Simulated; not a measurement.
# C6H5Cl: single points with varied inputs, part 2 of 2

Gaussian basis; the settings change from run to run.

### 8 PBE-QIDH/6-31G*

Options: charge +1, multiplicity 2, a point charge of 2.00 e beside it, the search for lower states set to light.

Contents of in.yaml:

```yaml
crystal:
  periodic: [false, false, false]
  atoms:
    - {symbol: Cl, position_ang: [-0.093118, -3.038056, -0.281492]}
    - {symbol: C, position_ang: [-0.036521, -1.317857, -0.120106]}
    - {symbol: C, position_ang: [-0.871608, -0.692053, 0.791647]}
    - {symbol: C, position_ang: [-0.820912, 0.687772, 0.915384]}
    - {symbol: C, position_ang: [0.053495, 1.431837, 0.137398]}
    - {symbol: C, position_ang: [0.882442, 0.789885, -0.770472]}
    - {symbol: C, position_ang: [0.842751, -0.589271, -0.905177]}
    - {symbol: H, position_ang: [-1.550315, -1.282392, 1.393994]}
    - {symbol: H, position_ang: [-1.472059, 1.181690, 1.627261]}
    - {symbol: H, position_ang: [0.088817, 2.509952, 0.238388]}
    - {symbol: H, position_ang: [1.568627, 1.363985, -1.382253]}
    - {symbol: H, position_ang: [1.485401, -1.100394, -1.610672]}
basis:
  gaussian: {orbitals: "6-31G*", point_charges: [{charge: 2.00, position_ang: [5.144, 0.017, 0.301]}]}
total_charge: 1
magnetization: {spin_polarized: true, initial_magnetization: 1}
hamiltonian: {xc: {name: PBE-QIDH}}
scf: {lower_state_search: light}
output: {forces: true}
```

Launch:

```sh
> dft run in.yaml --threads 2 --pin off --events-out ev --progress --plain --max-ram 22528MiB --backend cpu
```

Log:

```text
Functional definition: PBE-QIDH
  name "PBE-QIDH"
  cite "Brémond, Sancho-García, Pérez-Jiménez & Adamo, J. Chem. Phys. 141, 031101 (2014) doi:10.1063/1.4890314"
  cite "Perdew, Burke & Ernzerhof, Phys. Rev. Lett. 77, 3865 (1996) doi:10.1103/PhysRevLett.77.3865"
  parameter a = 3^(-1/3)
  parameter c = 1/3
  exchange = (1 - a)*pbe_x + a*exact_x
  correlation = (1 - c)*pbe_c + c*(mp2_os + mp2_ss)
1192 factors; integrals over basis functions are off by at most 8.7e-4 eV
mean field evaluation 1: about -18779.9759 eV, gradient 3.1e1 eV
mean field evaluation 2: about -18779.9885 eV, gradient 3.1e1 eV
mean field evaluation 4: about -18785.2387 eV, gradient 3.1e0 eV
mean field evaluation 8: about -18785.3906 eV, gradient 3.9e-1 eV
mean field evaluation 16: about -18785.3979 eV, gradient 2.9e-2 eV
mean field evaluation 32: about -18785.3983 eV, gradient 5.0e-5 eV
mean field -18785.39825809 eV, -690.3506527846 hartree, gradient 9.2e-6 eV, S^2 0.803314; 4 other end points of the search recorded, 0 dependent functions left out
11 core orbitals not correlated: weight in the atoms' cores, before any rotation towards them, 1.000 or more for the frozen orbitals, at most 0.000 for the correlated occupied ones
reference -18785.39826676 eV, -690.3506531031 hartree; 18, 17 occupied and 90, 91 virtual orbitals, 1192 factors
second order -26.60397594 eV of doubles, -0.00000000 eV of singles
the calculation of the forces begins
Total energy: -18794.26625874 eV, -690.6765457973 hartree
Atom 0 at    -0.093118    -3.038056    -0.281492 Å, force    -0.009261     1.874635     0.148818 eV/Å
Atom 1 at    -0.036521    -1.317857    -0.120106 Å, force    -0.191169    -3.106267    -0.338263 eV/Å
Atom 2 at    -0.871608    -0.692053     0.791647 Å, force    -1.120550     1.195207     1.218288 eV/Å
Atom 3 at    -0.820912     0.687772     0.915384 Å, force    -0.913803    -0.940996     0.797213 eV/Å
Atom 4 at     0.053495     1.431837     0.137398 Å, force    -0.398726     0.847833     0.374729 eV/Å
Atom 5 at     0.882442     0.789885    -0.770472 Å, force     1.189305    -1.509681    -1.082134 eV/Å
Atom 6 at     0.842751    -0.589271    -0.905177 Å, force     1.335318     1.548498    -0.882609 eV/Å
Atom 7 at    -1.550315    -1.282392     1.393994 Å, force    -0.068300     0.039555     0.016985 eV/Å
Atom 8 at    -1.472059     1.181690     1.627261 Å, force    -0.004594    -0.027061    -0.053956 eV/Å
Atom 9 at     0.088817     2.509952     0.238388 Å, force    -0.084288     0.022221    -0.013834 eV/Å
Atom 10 at     1.568627     1.363985    -1.382253 Å, force    -0.211367     0.063850    -0.137206 eV/Å
Atom 11 at     1.485401    -1.100394    -1.610672 Å, force    -0.181909    -0.020247    -0.161258 eV/Å
Dipole moment:    -0.418483     0.475213     0.206209 e Å
```

Wall time 30 s (2 threads of AMD EPYC 7R13, shared host).

Largest force 3.130 eV/Å, ⟨S²⟩ 0.803.

### 9 B2GP-PLYP/6-31G*

Edit in.yaml of step 8 so:

```diff
@@ -16,7 +16,4 @@
 basis:
-  gaussian: {orbitals: "6-31G*", point_charges: [{charge: 2.00, position_ang: [5.144, 0.017, 0.301]}]}
-total_charge: 1
-magnetization: {spin_polarized: true, initial_magnetization: 1}
-hamiltonian: {xc: {name: PBE-QIDH}}
-scf: {lower_state_search: light}
+  gaussian: {orbitals: "6-31G*"}
+hamiltonian: {xc: {name: B2GP-PLYP}}
 output: {forces: true}
```

Same command.

Log:

```text
Functional definition: B2GP-PLYP
  name "B2GP-PLYP"
  cite "Karton, Tarnopolsky, Lamère, Schatz & Martin, J. Phys. Chem. A 112, 12868 (2008) doi:10.1021/jp801805p"
  cite "Becke, Phys. Rev. A 38, 3098 (1988) doi:10.1103/PhysRevA.38.3098"
  cite "Lee, Yang & Parr, Phys. Rev. B 37, 785 (1988) doi:10.1103/PhysRevB.37.785"
  parameter a = 0.65
  parameter c = 0.36
  exchange = (1 - a)*b88_x + a*exact_x
  correlation = (1 - c)*lyp_c + c*(mp2_os + mp2_ss)
1192 factors; integrals over basis functions are off by at most 8.7e-4 eV
mean field evaluation 1: about -18798.4050 eV, gradient 3.3e1 eV
mean field evaluation 2: about -18798.4158 eV, gradient 3.3e1 eV
mean field evaluation 4: about -18801.2006 eV, gradient 3.8e0 eV
mean field evaluation 8: about -18801.2437 eV, gradient 8.3e-2 eV
mean field evaluation 16: about -18801.2437 eV, gradient 1.3e-5 eV
mean field -18801.24371190 eV, -690.9329624717 hartree, gradient 6.0e-6 eV, S^2 0.000000; 0 other end points of the search recorded, 0 dependent functions left out
11 core orbitals not correlated: weight in the atoms' cores, before any rotation towards them, 1.000 or more for the frozen orbitals, at most 0.000 for the correlated occupied ones
reference -18801.24381422 eV, -690.9329662319 hartree; 18, 18 occupied and 90, 90 virtual orbitals, 1192 factors
second order -28.07821318 eV of doubles, -0.00000000 eV of singles
the calculation of the forces begins
Total energy: -18811.35197097 eV, -691.3044341407 hartree
Atom 0 at    -0.093118    -3.038056    -0.281492 Å, force    -0.015747    -0.490429    -0.045594 eV/Å
Atom 1 at    -0.036521    -1.317857    -0.120106 Å, force     0.001538     0.086716     0.006835 eV/Å
Atom 2 at    -0.871608    -0.692053     0.791647 Å, force    -0.210877    -0.173334     0.189268 eV/Å
Atom 3 at    -0.820912     0.687772     0.915384 Å, force    -0.215828     0.168479     0.237408 eV/Å
Atom 4 at     0.053495     1.431837     0.137398 Å, force     0.010932     0.341163     0.031725 eV/Å
Atom 5 at     0.882442     0.789885    -0.770472 Å, force     0.228332     0.195279    -0.202768 eV/Å
Atom 6 at     0.842751    -0.589271    -0.905177 Å, force     0.201385    -0.148738    -0.218455 eV/Å
Atom 7 at    -1.550315    -1.282392     1.393994 Å, force    -0.003162     0.010192     0.004262 eV/Å
Atom 8 at    -1.472059     1.181690     1.627261 Å, force     0.002017     0.000527    -0.002264 eV/Å
Atom 9 at     0.088817     2.509952     0.238388 Å, force     0.000005    -0.000742    -0.000040 eV/Å
Atom 10 at     1.568627     1.363985    -1.382253 Å, force    -0.002235     0.000238     0.002079 eV/Å
Atom 11 at     1.485401    -1.100394    -1.610672 Å, force     0.003639     0.010649    -0.002457 eV/Å
Dipole moment:     0.012624     0.384631     0.036054 e Å
```

Wall time 12 s (2 threads of AMD EPYC 7R13, shared host).

Largest force 0.493 eV/Å, dipole 1.86 D.

### 10 CCSD(T)/aug-cc-pVTZ

Set apart from the defaults: atoms shaken by 0.15 Å, a grid of angular degree 11, correlated electrons set to outside_noble_gas, the search for lower states set to off.

Contents of in.yaml:

```yaml
crystal:
  periodic: [false, false, false]
  atoms:
    - {symbol: Cl, position_ang: [-0.047012, -2.866850, -0.367392]}
    - {symbol: C, position_ang: [-0.190008, -1.380322, -0.134953]}
    - {symbol: C, position_ang: [-0.954581, -0.607029, 0.562642]}
    - {symbol: C, position_ang: [-0.812422, 0.536514, 1.080772]}
    - {symbol: C, position_ang: [0.049290, 1.524960, 0.394270]}
    - {symbol: C, position_ang: [0.968234, 0.511320, -0.718403]}
    - {symbol: C, position_ang: [0.691092, -0.560593, -0.882313]}
    - {symbol: H, position_ang: [-1.223245, -1.185971, 1.552744]}
    - {symbol: H, position_ang: [-1.463534, 1.250806, 1.747576]}
    - {symbol: H, position_ang: [-0.068272, 2.528472, 0.280687]}
    - {symbol: H, position_ang: [1.501518, 1.516022, -1.399587]}
    - {symbol: H, position_ang: [1.386744, -1.371972, -1.629674]}
basis:
  gaussian: {orbitals: aug-cc-pVTZ, final_grid: {core_spheres: 5, valence_spheres: 4, degree: 11}}
hamiltonian: {xc: {name: HF}}
correlation: {method: ccsd_t, electrons: outside_noble_gas}
scf: {lower_state_search: off}
```

Launch:

```sh
> dft run in.yaml --threads 2 --pin off --events-out ev --progress --plain --max-ram 22528MiB --backend cuda --devices 0, --max-vram 18GiB
```

Log:

```text
Functional definition: HF
  name "HF"
  cite "Fock, Z. Phys. 61, 126 (1930) doi:10.1007/BF01340294"
  parent pbe
  exchange = exact_x
  correlation = 0
these checks for a lower state are left out or cut short: stability, starts, cluster_reference, orbital_swaps, neighbouring_geometries, increment
2557 factors; integrals over basis functions are off by at most 8.6e-4 eV
mean field evaluation 1: about -18749.5229 eV, gradient 5.3e1 eV
mean field evaluation 2: about -18749.8052 eV, gradient 5.3e1 eV
mean field evaluation 4: about -18757.0895 eV, gradient 5.7e0 eV
mean field evaluation 8: about -18757.2209 eV, gradient 7.6e-1 eV
mean field evaluation 16: about -18757.2247 eV, gradient 6.0e-6 eV
mean field -18757.22467845 eV, -689.3152928295 hartree, gradient 6.0e-6 eV, S^2 0.000000; 0 other end points of the search recorded, 0 dependent functions left out
11 core orbitals not correlated: weight in the atoms' cores, before any rotation towards them, 1.000 or more for the frozen orbitals, at most 0.000 for the correlated occupied ones
reference -18757.22467845 eV, -689.3152928295 hartree; 18, 18 occupied and 412, 412 virtual orbitals, 2557 factors
second order -32.36249227 eV of doubles, -0.00000000 eV of singles
cycle   1  -31.80466680 eV  change    5.6e-1 eV  update   1.5e-1
cycle   2  -32.73399702 eV  change   -9.3e-1 eV  update   5.2e-2
cycle   3  -32.97136239 eV  change   -2.4e-1 eV  update   2.2e-2
cycle   4  -32.96424178 eV  change    7.1e-3 eV  update   7.1e-3
cycle   5  -32.96387908 eV  change    3.6e-4 eV  update   3.5e-3
cycle   6  -32.96674369 eV  change   -2.9e-3 eV  update   1.2e-3
cycle   7  -32.96631866 eV  change    4.3e-4 eV  update   5.9e-4
cycle   8  -32.96614051 eV  change    1.8e-4 eV  update   3.0e-4
cycle   9  -32.96624763 eV  change   -1.1e-4 eV  update   1.4e-4
cycle  10  -32.96623139 eV  change    1.6e-5 eV  update   6.4e-5
cycle  11  -32.96616215 eV  change    6.9e-5 eV  update   2.4e-5
cycle  12  -32.96619894 eV  change   -3.7e-5 eV  update   1.2e-5
perturbative correction -1.91121625 eV, -0.0702359017 hartree
Total energy: -18792.10209364 eV, -690.5970141968 hartree
Checks for a lower state left out: stability, starts, cluster_reference, orbital_swaps, neighbouring_geometries, increment
```

Run time: 21 s. Hardware: 1 × H100 (card shared with other runs) with 2 threads of AMD EPYC 7R13, shared host; peak host memory 2.5 GiB.

T1 0.013.

### 11 All runs side by side

```csv
level,charge,multiplicity,geometry,functions,energy (eV),time
CCSD(T)/def2-mTZVPP,0,1,relaxed,166,-18796.241,3.5 s
PBE-QIDH/def2-SVP,0,1,shaken,127,-18793.601,24 s
CCSD(T)/6-31++G**,0,1,relaxed,167,-18792.962,4 s
wPBEh/cc-pVDZ,0,1,relaxed,127,-18816.106,11 s
CCSD(T)/6-31G,0,1,relaxed,77,-18779.186,4.6 s
wPBEh/6-31G,0,3,relaxed,77,-18808.683,9.5 s
PBE-QIDH/6-31G*,1,2,"relaxed, point charge",119,-18794.266,30 s
B2GP-PLYP/6-31G*,0,1,relaxed,119,-18811.352,12 s
CCSD(T)/aug-cc-pVTZ,0,1,shaken,441,-18792.102,21 s
```

### 12 What came out

The summary covers parts 1 to 2.

| quantity | value |
| --- | --- |
| runs | 9 |
| quickest | CCSD(T)/def2-mTZVPP, 3.5 s |
| slowest | PBE-QIDH/6-31G*, 30 s |
| spread of total energies, same state and geometry | 36.9 eV |
| dipole, same state and geometry | 1.68 to 1.86 D |

**Reading.** Run time spans a factor of 8, from CCSD(T)/def2-mTZVPP to PBE-QIDH/6-31G*. The jobs differ in tasks and options as well as level. The totals spread over 37 eV; they can't be compared across methods or bases. At the PBE0-D4/def2-TZVP geometry and in the same state, runs without warnings or point charges leave forces up to 0.49 eV/Å (B2GP-PLYP/6-31G*), against 23.2 eV/Å where the atoms were moved.
